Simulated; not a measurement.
**Question.** SnO2 (rutile, P4_2/mnm) is relaxed with plane-wave PAW HSE06. What lattice parameters of the conventional cell result?

**Answer.** a = 4.755 Å, c = 3.188 Å.

**Question.** Give the free coordinates with the occupied sites.

**Answer.** In one choice of origin and axes:

```
atom  site  symmetry       x       y       z
----  ----  --------  ------  ------  ------
Sn      2a      m.mm  0.0000  0.0000  0.0000
O       4f      m.2m  0.3061  0.3061  0.0000
```

**Question.** Is it a metal or does it have a gap at this level?

**Answer.** A gap of 2.93 eV, direct.

Measured, for comparison: a (Å) 4.737 [room temperature; as given in Zenji Hiroi, Progress in Solid State Chemistry (2015), arXiv:1503.02262] against 4.755; c (Å) 3.186 [room temperature; as given in Zenji Hiroi, Progress in Solid State Chemistry (2015), arXiv:1503.02262] against 3.188. The calculation is for a static lattice.

The HSE06 relaxation kept the symmetry of its start. The hybrid was solved on a coarse mesh, the path and, where they were found, the r²SCAN edge points; its band edges are the extreme levels among these. Scalar-relativistic: spin–orbit coupling is off unless named, which matters more the heavier the elements.

Potentials: the later of the program's two PAW sets.
